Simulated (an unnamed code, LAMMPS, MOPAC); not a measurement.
**Rutile SnO₂: properties by level of theory**

Reference values: lattice constant a 4.737 Å (measured, room temperature, not corrected to a static lattice; as tabulated in Hiroi (2015), arXiv:1503.02262); lattice parameter c 3.186 Å (measured, room temperature, no zero-point or thermal correction; as tabulated in Hiroi (2015), arXiv:1503.02262).

```tsv
level (code)	equilibrium lattice constant a (Å)	lattice parameter c (Å)
ionic model woodley1999 (rigid ions, LAMMPS)	4.683	3.259
PM3 semi-empirical Hartree-Fock (MOPAC)	4.808	3.161
PM7 semi-empirical Hartree-Fock (MOPAC)	4.705	3.110
PBEsol (unnamed code)	4.769	3.212
PBE-D3(BJ) (unnamed code)	4.794	3.230
```

Differences from the reference values (errors of the level alone only where the reference is corrected to a static lattice):

```tsv
level	lattice constant a (%)	lattice parameter c (%)
ionic model woodley1999	-1.14	+2.29
PM3 semi-empirical Hartree-Fock (MOPAC)	+1.50	-0.78
PM7 semi-empirical Hartree-Fock (MOPAC)	-0.68	-2.39
PBEsol	+0.68	+0.82
PBE-D3(BJ)	+1.20	+1.38
```

Nearest: lattice constant a, not ranked (reference at room or unstated temperature); lattice parameter c, not ranked (reference at room or unstated temperature).

Empirical potentials (ionic model woodley1999) are fitted to chosen data: where that held the value shown, agreement is built in, and what lay outside the fit can be far off.

Caveats: the method was fitted mainly to molecules (PM3 semi-empirical Hartree-Fock (MOPAC), PM7 semi-empirical Hartree-Fock (MOPAC)); the run uses a supercell at the zone centre in place of a k mesh (PM3 semi-empirical Hartree-Fock (MOPAC), PM7 semi-empirical Hartree-Fock (MOPAC)). The unnamed code's density-functional and Hartree–Fock values are scalar-relativistic unless marked +SOC, with PAW data made under PBE.

Differences are worked out from the printed values.

The computed numbers hold no vibrational or temperature effects.

The unnamed code is a first-principles code.
